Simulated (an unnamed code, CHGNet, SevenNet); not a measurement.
**Equilibrium lattice constant a of rock-salt SrS: levels of theory against measurement**

Reference value: 6.024 Å (measured, temperature not stated, not corrected to a static lattice; as tabulated in Roshan et al. (2021), arXiv:2110.13857).

```
level (code)              value (Å)
------------------------  ---------
CHGNet 0.3.0 (CHGNet)             ?
CHGNet-r²SCAN (CHGNet)        6.039
SevenNet-l3i5 (SevenNet)      6.063
LDA (unnamed code)                      ?
PBE (unnamed code)                  6.057
PBEsol (unnamed code)                   ?
r²SCAN (unnamed code)               6.043
HSE06 (unnamed code)                6.035
PBE0 (unnamed code)                 6.033
```

Problem. Fill in the missing entries.

Solution. 
- CHGNet 0.3.0 (CHGNet), value (Å): 6.068
- LDA (unnamed code), value (Å): 5.904
- PBEsol (unnamed code), value (Å): 5.970

Differences against the reference: CHGNet 0.3.0 +0.73 %, CHGNet-r²SCAN +0.25 %, SevenNet-l3i5 +0.65 %, LDA -1.99 %, PBE +0.55 %, PBEsol -0.90 %, r²SCAN +0.32 %, HSE06 +0.18 %, PBE0 +0.15 %.

The reference's temperature isn't stated, so close values are not ranked against it. Off by more than 1.25 % (a bound picked here): LDA (-1.99 %).

The reference has no zero-point or thermal correction, while the calculations are for a static lattice, so the differences are not the levels' errors alone. A static lattice is as a rule a little smaller than the measured one.  Cutoffs and k meshes differ between the levels. The unnamed code's density-functional and Hartree–Fock values are scalar-relativistic unless marked +SOC, with PAW data made under PBE.

Machine-learned potentials (CHGNet 0.3.0, CHGNet-r²SCAN, SevenNet-l3i5) are trained on DFT data, which may include these solids.

Differences are worked out from the printed values.
